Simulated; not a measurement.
# BH4 (doublet): PBE, BLYP, r2SCAN, PBE0 over a scan of the distance B1–H4 along a hydrogen transfer, cc-pVDZ, part 2 of 3

Gaussian basis; cc-pVDZ, all electrons in the functionals. Earlier steps stand in the parts before.

## (18) BLYP, 1.643 Å

The input, in.yaml:

```yaml
crystal:
  periodic: [false, false, false]
  atoms:
    - {symbol: B, position_ang: [-0.197784, 0.000000, 0.000000]}
    - {symbol: H, position_ang: [-0.794517, 1.033571, 0.000000]}
    - {symbol: H, position_ang: [-0.794517, -1.033571, 0.000000]}
    - {symbol: H, position_ang: [1.445216, 0.000000, 0.000000]}
    - {symbol: H, position_ang: [2.265216, 0.000000, 0.000000]}
basis:
  gaussian: {orbitals: cc-pVDZ}
magnetization: {spin_polarized: true, initial_magnetization: 1}
hamiltonian: {xc: {name: BLYP}}
```

The run is started by

```
$ dft run in.yaml --threads 1 --pin off --events-out ev --progress --plain --max-ram 2816MiB --backend cpu
```

What it wrote, shortened:

```text
Functional definition: BLYP
  name "BLYP"
  cite "Becke, Phys. Rev. A 38, 3098 (1988) doi:10.1103/PhysRevA.38.3098"
  cite "Lee, Yang & Parr, Phys. Rev. B 37, 785 (1988) doi:10.1103/PhysRevB.37.785"
[...]
386 factors; their error is unknown
[...]
mean field -736.35190266 eV, -27.0604333053 hartree, gradient 2.8e-5 eV, S^2 0.753800; 4 other end points of the search recorded, 0 dependent functions left out
reference -736.35218078 eV, -27.0604435261 hartree; 5, 4 occupied and 29, 30 virtual orbitals, 386 factors
Total energy: -736.35218078 eV, -27.0604435261 hartree
```

Run time: 1 s. Hardware: 1 thread of AMD EPYC 7R13, shared host.

From the report: ⟨S²⟩ of the determinant 0.754 (pure doublet: 0.75).

From 1.194 Å: +8.4 kJ/mol.

## (19) BLYP, 1.718 Å

The input, in.yaml:

```yaml
crystal:
  periodic: [false, false, false]
  atoms:
    - {symbol: B, position_ang: [-0.202877, 0.000000, 0.000000]}
    - {symbol: H, position_ang: [-0.799610, 1.033571, 0.000000]}
    - {symbol: H, position_ang: [-0.799610, -1.033571, 0.000000]}
    - {symbol: H, position_ang: [1.515123, 0.000000, 0.000000]}
    - {symbol: H, position_ang: [2.260123, 0.000000, 0.000000]}
basis:
  gaussian: {orbitals: cc-pVDZ}
magnetization: {spin_polarized: true, initial_magnetization: 1}
hamiltonian: {xc: {name: BLYP}}
```

Launched as before.

What it wrote, shortened:

```text
Functional definition: BLYP
  name "BLYP"
  cite "Becke, Phys. Rev. A 38, 3098 (1988) doi:10.1103/PhysRevA.38.3098"
  cite "Lee, Yang & Parr, Phys. Rev. B 37, 785 (1988) doi:10.1103/PhysRevB.37.785"
[...]
386 factors; their error is unknown
[...]
mean field -736.26001411 eV, -27.0570564637 hartree, gradient 1.5e-5 eV, S^2 0.752916; 4 other end points of the search recorded, 0 dependent functions left out
reference -736.26028529 eV, -27.0570664292 hartree; 5, 4 occupied and 29, 30 virtual orbitals, 386 factors
Total energy: -736.26028529 eV, -27.0570664292 hartree
```

Run time: 1.1 s. Hardware: 1 thread of AMD EPYC 7R13, shared host.

From the report: ⟨S²⟩ of the determinant 0.753 (pure doublet: 0.75).

From 1.194 Å: +17.3 kJ/mol.

## (20) r2SCAN, 1.110 Å

The input, in.yaml:

```yaml
crystal:
  periodic: [false, false, false]
  atoms:
    - {symbol: B, position_ang: [-0.161589, 0.000000, 0.000000]}
    - {symbol: H, position_ang: [-0.758322, 1.033571, 0.000000]}
    - {symbol: H, position_ang: [-0.758322, -1.033571, 0.000000]}
    - {symbol: H, position_ang: [0.948411, 0.000000, 0.000000]}
    - {symbol: H, position_ang: [2.301411, 0.000000, 0.000000]}
basis:
  gaussian: {orbitals: cc-pVDZ}
magnetization: {spin_polarized: true, initial_magnetization: 1}
hamiltonian: {xc: {name: r2SCAN}}
```

Same command.

What it wrote, shortened:

```text
Functional definition: r2SCAN
  name "r2SCAN"
  cite "Furness, Kaplan, Ning, Perdew & Sun, J. Phys. Chem. Lett. 11, 8208 (2020) doi:10.1021/acs.jpclett.0c02405"
  cite "Furness, Kaplan, Ning, Perdew & Sun, J. Phys. Chem. Lett. 11, 9248 (2020) doi:10.1021/acs.jpclett.0c03077"
  parent r2scan
[...]
386 factors; their error is unknown
[...]
mean field -736.41356711 eV, -27.0626994322 hartree, gradient 5.3e-5 eV, S^2 0.752578; 0 other end points of the search recorded, 0 dependent functions left out
reference -736.41357670 eV, -27.0626997848 hartree; 5, 4 occupied and 29, 30 virtual orbitals, 386 factors
Total energy: -736.41357670 eV, -27.0626997848 hartree
```

Run time: 0.88 s. Hardware: 1 thread of AMD EPYC 7R13, shared host.

From the report: ⟨S²⟩ of the determinant 0.753 (pure doublet: 0.75).

## (21) r2SCAN, 1.194 Å

The input, in.yaml:

```yaml
crystal:
  periodic: [false, false, false]
  atoms:
    - {symbol: B, position_ang: [-0.167257, 0.000000, 0.000000]}
    - {symbol: H, position_ang: [-0.763990, 1.033571, 0.000000]}
    - {symbol: H, position_ang: [-0.763990, -1.033571, 0.000000]}
    - {symbol: H, position_ang: [1.026208, 0.000000, 0.000000]}
    - {symbol: H, position_ang: [2.295743, 0.000000, 0.000000]}
basis:
  gaussian: {orbitals: cc-pVDZ}
magnetization: {spin_polarized: true, initial_magnetization: 1}
hamiltonian: {xc: {name: r2SCAN}}
```

Same command.

What it wrote, shortened:

```text
Functional definition: r2SCAN
  name "r2SCAN"
  cite "Furness, Kaplan, Ning, Perdew & Sun, J. Phys. Chem. Lett. 11, 8208 (2020) doi:10.1021/acs.jpclett.0c02405"
  cite "Furness, Kaplan, Ning, Perdew & Sun, J. Phys. Chem. Lett. 11, 9248 (2020) doi:10.1021/acs.jpclett.0c03077"
  parent r2scan
[...]
386 factors; their error is unknown
[...]
mean field -736.57036952 eV, -27.0684618144 hartree, gradient 2.0e-5 eV, S^2 0.753775; 0 other end points of the search recorded, 0 dependent functions left out
reference -736.57037906 eV, -27.0684621652 hartree; 5, 4 occupied and 29, 30 virtual orbitals, 386 factors
Total energy: -736.57037906 eV, -27.0684621652 hartree
```

Wall time 0.83 s (1 thread of AMD EPYC 7R13, shared host).

From the report: ⟨S²⟩ of the determinant 0.754 (pure doublet: 0.75).

## (22) r2SCAN, 1.268 Å

The input, in.yaml:

```yaml
crystal:
  periodic: [false, false, false]
  atoms:
    - {symbol: B, position_ang: [-0.172318, 0.000000, 0.000000]}
    - {symbol: H, position_ang: [-0.769052, 1.033571, 0.000000]}
    - {symbol: H, position_ang: [-0.769052, -1.033571, 0.000000]}
    - {symbol: H, position_ang: [1.095682, 0.000000, 0.000000]}
    - {symbol: H, position_ang: [2.290682, 0.000000, 0.000000]}
basis:
  gaussian: {orbitals: cc-pVDZ}
magnetization: {spin_polarized: true, initial_magnetization: 1}
hamiltonian: {xc: {name: r2SCAN}}
```

Same command.

What it wrote, shortened:

```text
Functional definition: r2SCAN
  name "r2SCAN"
  cite "Furness, Kaplan, Ning, Perdew & Sun, J. Phys. Chem. Lett. 11, 8208 (2020) doi:10.1021/acs.jpclett.0c02405"
  cite "Furness, Kaplan, Ning, Perdew & Sun, J. Phys. Chem. Lett. 11, 9248 (2020) doi:10.1021/acs.jpclett.0c03077"
  parent r2scan
[...]
386 factors; their error is unknown
[...]
mean field -736.58637514 eV, -27.0690500103 hartree, gradient 1.8e-5 eV, S^2 0.755300; 0 other end points of the search recorded, 0 dependent functions left out
reference -736.58638466 eV, -27.0690503601 hartree; 5, 4 occupied and 29, 30 virtual orbitals, 386 factors
Total energy: -736.58638466 eV, -27.0690503601 hartree
```

It took 0.88 s on 1 thread of AMD EPYC 7R13, shared host.

From the report: ⟨S²⟩ of the determinant 0.755 (pure doublet: 0.75).

From 1.194 Å: -1.5 kJ/mol.

## (23) r2SCAN, 1.343 Å

The input, in.yaml:

```yaml
crystal:
  periodic: [false, false, false]
  atoms:
    - {symbol: B, position_ang: [-0.177412, 0.000000, 0.000000]}
    - {symbol: H, position_ang: [-0.774145, 1.033571, 0.000000]}
    - {symbol: H, position_ang: [-0.774145, -1.033571, 0.000000]}
    - {symbol: H, position_ang: [1.165588, 0.000000, 0.000000]}
    - {symbol: H, position_ang: [2.285588, 0.000000, 0.000000]}
basis:
  gaussian: {orbitals: cc-pVDZ}
magnetization: {spin_polarized: true, initial_magnetization: 1}
hamiltonian: {xc: {name: r2SCAN}}
```

Launched as before.

What it wrote, shortened:

```text
Functional definition: r2SCAN
  name "r2SCAN"
  cite "Furness, Kaplan, Ning, Perdew & Sun, J. Phys. Chem. Lett. 11, 8208 (2020) doi:10.1021/acs.jpclett.0c02405"
  cite "Furness, Kaplan, Ning, Perdew & Sun, J. Phys. Chem. Lett. 11, 9248 (2020) doi:10.1021/acs.jpclett.0c03077"
  parent r2scan
[...]
386 factors; their error is unknown
[...]
mean field -736.54518376 eV, -27.0675362550 hartree, gradient 2.6e-5 eV, S^2 0.757260; 0 other end points of the search recorded, 0 dependent functions left out
reference -736.54519329 eV, -27.0675366050 hartree; 5, 4 occupied and 29, 30 virtual orbitals, 386 factors
Total energy: -736.54519329 eV, -27.0675366050 hartree
```

Wall time 1 s (1 thread of AMD EPYC 7R13, shared host).

From the report: ⟨S²⟩ of the determinant 0.757 (pure doublet: 0.75).

From 1.194 Å: +2.4 kJ/mol.

## (24) r2SCAN, 1.418 Å

The input, in.yaml:

```yaml
crystal:
  periodic: [false, false, false]
  atoms:
    - {symbol: B, position_ang: [-0.182505, 0.000000, 0.000000]}
    - {symbol: H, position_ang: [-0.779238, 1.033571, 0.000000]}
    - {symbol: H, position_ang: [-0.779238, -1.033571, 0.000000]}
    - {symbol: H, position_ang: [1.235495, 0.000000, 0.000000]}
    - {symbol: H, position_ang: [2.280495, 0.000000, 0.000000]}
basis:
  gaussian: {orbitals: cc-pVDZ}
magnetization: {spin_polarized: true, initial_magnetization: 1}
hamiltonian: {xc: {name: r2SCAN}}
output: {forces: true}
```

Same command.

What it wrote:

```text
Functional definition: r2SCAN
  name "r2SCAN"
  cite "Furness, Kaplan, Ning, Perdew & Sun, J. Phys. Chem. Lett. 11, 8208 (2020) doi:10.1021/acs.jpclett.0c02405"
  cite "Furness, Kaplan, Ning, Perdew & Sun, J. Phys. Chem. Lett. 11, 9248 (2020) doi:10.1021/acs.jpclett.0c03077"
  parent r2scan
  parameter k0 = 0.174
  parameter k1 = 0.065
  parameter a1 = 4.9479
  exchange = r2scan_x(k0 = k0, k1 = k1, a1 = a1)
  correlation = r2scan_c
386 factors; their error is unknown
mean field evaluation 1: about -735.9358 eV, gradient 7.7e0 eV
mean field evaluation 2: about -736.2817 eV, gradient 5.1e0 eV
mean field evaluation 4: about -736.5095 eV, gradient 2.1e-1 eV
mean field evaluation 8: about -736.4928 eV, gradient 1.6e-2 eV
mean field evaluation 16: about -736.3006 eV, gradient 1.9e0 eV
mean field -736.49278536 eV, -27.0656106493 hartree, gradient 4.1e-5 eV, S^2 0.759253; 1 other end points of the search recorded, 0 dependent functions left out
the calculation of the forces begins
reference -736.49279493 eV, -27.0656110011 hartree; 5, 4 occupied and 29, 30 virtual orbitals, 386 factors
Total energy: -736.49279493 eV, -27.0656110011 hartree
Atom 0 at    -0.182505     0.000000     0.000000 Å, force     0.469183     0.000000    -0.000000 eV/Å
Atom 1 at    -0.779238     1.033571     0.000000 Å, force     0.025903     0.356415     0.000000 eV/Å
Atom 2 at    -0.779238    -1.033571     0.000000 Å, force     0.025903    -0.356415     0.000000 eV/Å
Atom 3 at     1.235495     0.000000     0.000000 Å, force    -0.616767     0.000000     0.000000 eV/Å
Atom 4 at     2.280495     0.000000     0.000000 Å, force     0.095778     0.000000    -0.000000 eV/Å
Dipole moment:    -0.188965     0.000000     0.000000 e Å
```

Run time: 1.1 s. Hardware: 1 thread of AMD EPYC 7R13, shared host.

From the report: ⟨S²⟩ of the determinant 0.759 (pure doublet: 0.75).

From 1.194 Å: +7.5 kJ/mol.

## (25) r2SCAN, 1.493 Å

The input, in.yaml:

```yaml
crystal:
  periodic: [false, false, false]
  atoms:
    - {symbol: B, position_ang: [-0.187598, 0.000000, 0.000000]}
    - {symbol: H, position_ang: [-0.784331, 1.033571, 0.000000]}
    - {symbol: H, position_ang: [-0.784331, -1.033571, 0.000000]}
    - {symbol: H, position_ang: [1.305402, 0.000000, 0.000000]}
    - {symbol: H, position_ang: [2.275402, 0.000000, 0.000000]}
basis:
  gaussian: {orbitals: cc-pVDZ}
magnetization: {spin_polarized: true, initial_magnetization: 1}
hamiltonian: {xc: {name: r2SCAN}}
output: {forces: true}
```

The command is unchanged.

What it wrote:

```text
Functional definition: r2SCAN
  name "r2SCAN"
  cite "Furness, Kaplan, Ning, Perdew & Sun, J. Phys. Chem. Lett. 11, 8208 (2020) doi:10.1021/acs.jpclett.0c02405"
  cite "Furness, Kaplan, Ning, Perdew & Sun, J. Phys. Chem. Lett. 11, 9248 (2020) doi:10.1021/acs.jpclett.0c03077"
  parent r2scan
  parameter k0 = 0.174
  parameter k1 = 0.065
  parameter a1 = 4.9479
  exchange = r2scan_x(k0 = k0, k1 = k1, a1 = a1)
  correlation = r2scan_c
386 factors; their error is unknown
mean field evaluation 1: about -735.9358 eV, gradient 7.5e0 eV
mean field evaluation 2: about -736.2973 eV, gradient 4.5e0 eV
mean field evaluation 4: about -736.4752 eV, gradient 2.2e-1 eV
mean field evaluation 8: about -736.4592 eV, gradient 2.3e-3 eV
mean field evaluation 16: about -735.2201 eV, gradient 7.8e-1 eV
mean field -736.45917382 eV, -27.0643754479 hartree, gradient 4.5e-5 eV, S^2 0.760409; 4 other end points of the search recorded, 0 dependent functions left out
the calculation of the forces begins
reference -736.45918348 eV, -27.0643758028 hartree; 5, 4 occupied and 29, 30 virtual orbitals, 386 factors
Total energy: -736.45918348 eV, -27.0643758028 hartree
Atom 0 at    -0.187598     0.000000     0.000000 Å, force     0.220674    -0.000000     0.000000 eV/Å
Atom 1 at    -0.784331     1.033571     0.000000 Å, force     0.045275     0.381937     0.000000 eV/Å
Atom 2 at    -0.784331    -1.033571     0.000000 Å, force     0.045275    -0.381937    -0.000000 eV/Å
Atom 3 at     1.305402     0.000000     0.000000 Å, force    -0.265848     0.000000     0.000000 eV/Å
Atom 4 at     2.275402     0.000000     0.000000 Å, force    -0.045376     0.000000    -0.000000 eV/Å
Dipole moment:    -0.183570     0.000000    -0.000000 e Å
```

It took 1.5 s on 1 thread of AMD EPYC 7R13, shared host.

From the report: ⟨S²⟩ of the determinant 0.760 (pure doublet: 0.75).

From 1.194 Å: +10.7 kJ/mol.

## (26) r2SCAN, 1.568 Å

The input, in.yaml:

```yaml
crystal:
  periodic: [false, false, false]
  atoms:
    - {symbol: B, position_ang: [-0.192691, 0.000000, 0.000000]}
    - {symbol: H, position_ang: [-0.789424, 1.033571, 0.000000]}
    - {symbol: H, position_ang: [-0.789424, -1.033571, 0.000000]}
    - {symbol: H, position_ang: [1.375309, 0.000000, 0.000000]}
    - {symbol: H, position_ang: [2.270309, 0.000000, 0.000000]}
basis:
  gaussian: {orbitals: cc-pVDZ}
magnetization: {spin_polarized: true, initial_magnetization: 1}
hamiltonian: {xc: {name: r2SCAN}}
output: {forces: true}
```

Launched as before.

What it wrote:

```text
Functional definition: r2SCAN
  name "r2SCAN"
  cite "Furness, Kaplan, Ning, Perdew & Sun, J. Phys. Chem. Lett. 11, 8208 (2020) doi:10.1021/acs.jpclett.0c02405"
  cite "Furness, Kaplan, Ning, Perdew & Sun, J. Phys. Chem. Lett. 11, 9248 (2020) doi:10.1021/acs.jpclett.0c03077"
  parent r2scan
  parameter k0 = 0.174
  parameter k1 = 0.065
  parameter a1 = 4.9479
  exchange = r2scan_x(k0 = k0, k1 = k1, a1 = a1)
  correlation = r2scan_c
386 factors; their error is unknown
mean field evaluation 1: about -735.9445 eV, gradient 7.4e0 eV
mean field evaluation 2: about -736.3322 eV, gradient 4.0e0 eV
mean field evaluation 4: about -736.4655 eV, gradient 2.3e-1 eV
mean field evaluation 8: about -736.4499 eV, gradient 2.3e-3 eV
mean field evaluation 16: about -734.8121 eV, gradient 7.4e0 eV
mean field evaluation 32: about -736.4499 eV, gradient 3.2e-5 eV
mean field -736.44989822 eV, -27.0640345759 hartree, gradient 3.2e-5 eV, S^2 0.760082; 4 other end points of the search recorded, 0 dependent functions left out
the calculation of the forces begins
reference -736.44990796 eV, -27.0640349340 hartree; 5, 4 occupied and 29, 30 virtual orbitals, 386 factors
Total energy: -736.44990796 eV, -27.0640349340 hartree
Atom 0 at    -0.192691     0.000000     0.000000 Å, force    -0.175744    -0.000000    -0.000000 eV/Å
Atom 1 at    -0.789424     1.033571     0.000000 Å, force     0.053592     0.403938     0.000000 eV/Å
Atom 2 at    -0.789424    -1.033571     0.000000 Å, force     0.053592    -0.403938     0.000000 eV/Å
Atom 3 at     1.375309     0.000000     0.000000 Å, force    -0.038731    -0.000000     0.000000 eV/Å
Atom 4 at     2.270309     0.000000     0.000000 Å, force     0.107291     0.000000    -0.000000 eV/Å
Dipole moment:    -0.165478    -0.000000     0.000000 e Å
```

Wall time 1.9 s (1 thread of AMD EPYC 7R13, shared host).

From the report: ⟨S²⟩ of the determinant 0.760 (pure doublet: 0.75).

From 1.194 Å: +11.6 kJ/mol.

## (27) r2SCAN, 1.643 Å

The input, in.yaml:

```yaml
crystal:
  periodic: [false, false, false]
  atoms:
    - {symbol: B, position_ang: [-0.197784, 0.000000, 0.000000]}
    - {symbol: H, position_ang: [-0.794517, 1.033571, 0.000000]}
    - {symbol: H, position_ang: [-0.794517, -1.033571, 0.000000]}
    - {symbol: H, position_ang: [1.445216, 0.000000, 0.000000]}
    - {symbol: H, position_ang: [2.265216, 0.000000, 0.000000]}
basis:
  gaussian: {orbitals: cc-pVDZ}
magnetization: {spin_polarized: true, initial_magnetization: 1}
hamiltonian: {xc: {name: r2SCAN}}
output: {forces: true}
```

Same command.

What it wrote:

```text
Functional definition: r2SCAN
  name "r2SCAN"
  cite "Furness, Kaplan, Ning, Perdew & Sun, J. Phys. Chem. Lett. 11, 8208 (2020) doi:10.1021/acs.jpclett.0c02405"
  cite "Furness, Kaplan, Ning, Perdew & Sun, J. Phys. Chem. Lett. 11, 9248 (2020) doi:10.1021/acs.jpclett.0c03077"
  parent r2scan
  parameter k0 = 0.174
  parameter k1 = 0.065
  parameter a1 = 4.9479
  exchange = r2scan_x(k0 = k0, k1 = k1, a1 = a1)
  correlation = r2scan_c
386 factors; their error is unknown
mean field evaluation 1: about -735.9347 eV, gradient 7.5e0 eV
mean field evaluation 2: about -736.3545 eV, gradient 3.5e0 eV
mean field evaluation 4: about -736.4545 eV, gradient 2.2e-1 eV
mean field evaluation 8: about -736.4390 eV, gradient 1.3e-2 eV
mean field evaluation 16: about -736.4390 eV, gradient 3.9e-5 eV
mean field evaluation 32: about -735.1005 eV, gradient 6.5e0 eV
mean field -736.43897849 eV, -27.0636332833 hartree, gradient 1.8e-5 eV, S^2 0.758560; 4 other end points of the search recorded, 0 dependent functions left out
the calculation of the forces begins
reference -736.43898827 eV, -27.0636336426 hartree; 5, 4 occupied and 29, 30 virtual orbitals, 386 factors
Total energy: -736.43898827 eV, -27.0636336426 hartree
Atom 0 at    -0.197784     0.000000     0.000000 Å, force    -0.568177    -0.000000    -0.000000 eV/Å
Atom 1 at    -0.794517     1.033571     0.000000 Å, force     0.051532     0.421456     0.000000 eV/Å
Atom 2 at    -0.794517    -1.033571     0.000000 Å, force     0.051532    -0.421456     0.000000 eV/Å
Atom 3 at     1.445216     0.000000     0.000000 Å, force    -0.387759    -0.000000    -0.000000 eV/Å
Atom 4 at     2.265216     0.000000     0.000000 Å, force     0.852872     0.000000     0.000000 eV/Å
Dipole moment:    -0.136812     0.000000    -0.000000 e Å
```

Run time: 1.6 s. Hardware: 1 thread of AMD EPYC 7R13, shared host.

From the report: ⟨S²⟩ of the determinant 0.759 (pure doublet: 0.75).

From 1.194 Å: +12.7 kJ/mol.

## (28) r2SCAN, 1.718 Å

The input, in.yaml:

```yaml
crystal:
  periodic: [false, false, false]
  atoms:
    - {symbol: B, position_ang: [-0.202877, 0.000000, 0.000000]}
    - {symbol: H, position_ang: [-0.799610, 1.033571, 0.000000]}
    - {symbol: H, position_ang: [-0.799610, -1.033571, 0.000000]}
    - {symbol: H, position_ang: [1.515123, 0.000000, 0.000000]}
    - {symbol: H, position_ang: [2.260123, 0.000000, 0.000000]}
basis:
  gaussian: {orbitals: cc-pVDZ}
magnetization: {spin_polarized: true, initial_magnetization: 1}
hamiltonian: {xc: {name: r2SCAN}}
```

Same command.

What it wrote, shortened:

```text
Functional definition: r2SCAN
  name "r2SCAN"
  cite "Furness, Kaplan, Ning, Perdew & Sun, J. Phys. Chem. Lett. 11, 8208 (2020) doi:10.1021/acs.jpclett.0c02405"
  cite "Furness, Kaplan, Ning, Perdew & Sun, J. Phys. Chem. Lett. 11, 9248 (2020) doi:10.1021/acs.jpclett.0c03077"
  parent r2scan
[...]
386 factors; their error is unknown
[...]
mean field -736.36536766 eV, -27.0609281350 hartree, gradient 3.1e-5 eV, S^2 0.756730; 4 other end points of the search recorded, 0 dependent functions left out
reference -736.36537735 eV, -27.0609284912 hartree; 5, 4 occupied and 29, 30 virtual orbitals, 386 factors
Total energy: -736.36537735 eV, -27.0609284912 hartree
```

It took 2 s on 1 thread of AMD EPYC 7R13, shared host.

From the report: ⟨S²⟩ of the determinant 0.757 (pure doublet: 0.75).

From 1.194 Å: +19.8 kJ/mol.

## (29) PBE0, 1.110 Å

The input, in.yaml:

```yaml
crystal:
  periodic: [false, false, false]
  atoms:
    - {symbol: B, position_ang: [-0.161589, 0.000000, 0.000000]}
    - {symbol: H, position_ang: [-0.758322, 1.033571, 0.000000]}
    - {symbol: H, position_ang: [-0.758322, -1.033571, 0.000000]}
    - {symbol: H, position_ang: [0.948411, 0.000000, 0.000000]}
    - {symbol: H, position_ang: [2.301411, 0.000000, 0.000000]}
basis:
  gaussian: {orbitals: cc-pVDZ}
magnetization: {spin_polarized: true, initial_magnetization: 1}
hamiltonian: {xc: {name: PBE0}}
output: {orbitals: {seedname: orbitals}}
```

Launched as before.

What it wrote, shortened:

```text
Functional definition: PBE0
  name "PBE0"
  cite "Adamo & Barone, J. Chem. Phys. 110, 6158 (1999) doi:10.1063/1.478522"
  cite "Perdew, Burke & Ernzerhof, Phys. Rev. Lett. 77, 3865 (1996) doi:10.1103/PhysRevLett.77.3865"
  parent pbe
[...]
386 factors; their error is unknown
[...]
mean field -735.80509532 eV, -27.0403385064 hartree, gradient 6.3e-6 eV, S^2 0.751939; 0 other end points of the search recorded, 0 dependent functions left out
reference -735.80511980 eV, -27.0403394059 hartree; 5, 4 occupied and 29, 30 virtual orbitals, 386 factors
Total energy: -735.80511980 eV, -27.0403394059 hartree
```

Wall time 0.55 s (1 thread of AMD EPYC 7R13, shared host).

From the report: ⟨S²⟩ of the determinant 0.752 (pure doublet: 0.75).

## (30) PBE0, 1.194 Å

The input, in.yaml:

```yaml
crystal:
  periodic: [false, false, false]
  atoms:
    - {symbol: B, position_ang: [-0.167257, 0.000000, 0.000000]}
    - {symbol: H, position_ang: [-0.763990, 1.033571, 0.000000]}
    - {symbol: H, position_ang: [-0.763990, -1.033571, 0.000000]}
    - {symbol: H, position_ang: [1.026208, 0.000000, 0.000000]}
    - {symbol: H, position_ang: [2.295743, 0.000000, 0.000000]}
basis:
  gaussian: {orbitals: cc-pVDZ}
magnetization: {spin_polarized: true, initial_magnetization: 1}
hamiltonian: {xc: {name: PBE0}}
output: {orbitals: {seedname: orbitals}}
```

The command is unchanged.

What it wrote, shortened:

```text
Functional definition: PBE0
  name "PBE0"
  cite "Adamo & Barone, J. Chem. Phys. 110, 6158 (1999) doi:10.1063/1.478522"
  cite "Perdew, Burke & Ernzerhof, Phys. Rev. Lett. 77, 3865 (1996) doi:10.1103/PhysRevLett.77.3865"
  parent pbe
[...]
386 factors; their error is unknown
[...]
mean field -735.95233933 eV, -27.0457496240 hartree, gradient 8.7e-6 eV, S^2 0.753060; 0 other end points of the search recorded, 0 dependent functions left out
reference -735.95236377 eV, -27.0457505223 hartree; 5, 4 occupied and 29, 30 virtual orbitals, 386 factors
Total energy: -735.95236377 eV, -27.0457505223 hartree
```

It took 0.46 s on 1 thread of AMD EPYC 7R13, shared host.

From the report: ⟨S²⟩ of the determinant 0.753 (pure doublet: 0.75).

(Part 2 of 3 ends here.)
